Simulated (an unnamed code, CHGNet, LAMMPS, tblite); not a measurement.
Ladder of methods for the lattice parameter a of zinc-blende CdS (metastable phase)

Reference value: 5.832 Å (measured, room temperature, not corrected to a static lattice, sources range from 5.818 to 5.832; as tabulated in arXiv:1206.3780).

| level (code) | value (Å) |
|---|---|
| ionic model fan2014 (rigid ions, LAMMPS) | 5.809 |
| GFN1-xTB (tblite) | 6.017 |
| CHGNet 0.3.0 (CHGNet) | (withheld) |
| LDA (unnamed code) | 5.757 |
| PBE (unnamed code) | (withheld) |
| PBE-D4 (unnamed code) | 5.853 |
| r²SCAN-D4 (unnamed code) | 5.856 |

Question: Complete the blanks.

Answer: 
- CHGNet 0.3.0 (CHGNet), value (Å): 5.940
- PBE (unnamed code), value (Å): 5.927

Differences against the reference: ionic model fan2014 -0.39 %, GFN1-xTB +3.17 %, CHGNet 0.3.0 +1.85 %, LDA -1.29 %, PBE +1.63 %, PBE-D4 +0.36 %, r²SCAN-D4 +0.41 %.

Leaving aside ionic model fan2014, which can be fitted to such values or carry a doubt: The reference is not for a static lattice or low temperature, so close values are not ranked against it. Off by more than 1.25 % (a bound picked here): GFN1-xTB (+3.17 %), CHGNet 0.3.0 (+1.85 %), LDA (-1.29 %), PBE (+1.63 %).

The measured value isn't corrected to a static lattice, so vibrations enter the comparison. A static lattice is as a rule a little smaller than the measured one.  GFN1-xTB: the method was fitted mainly to molecules. GFN1-xTB: this level closes the gap of the solid. GFN1-xTB: the run uses a supercell at the zone centre in place of a k mesh. Cutoffs and k meshes differ between the levels. The unnamed code's density-functional and Hartree–Fock values are scalar-relativistic unless marked +SOC, with PAW data made under PBE.

Empirical potentials (ionic model fan2014) are fitted to chosen data, which need not cover the solid at hand: agreement can be built in, and what lay outside the fit can be far off. Machine-learned potentials (CHGNet 0.3.0) are trained on DFT data, which may include these solids.

Differences are worked out from the printed values.
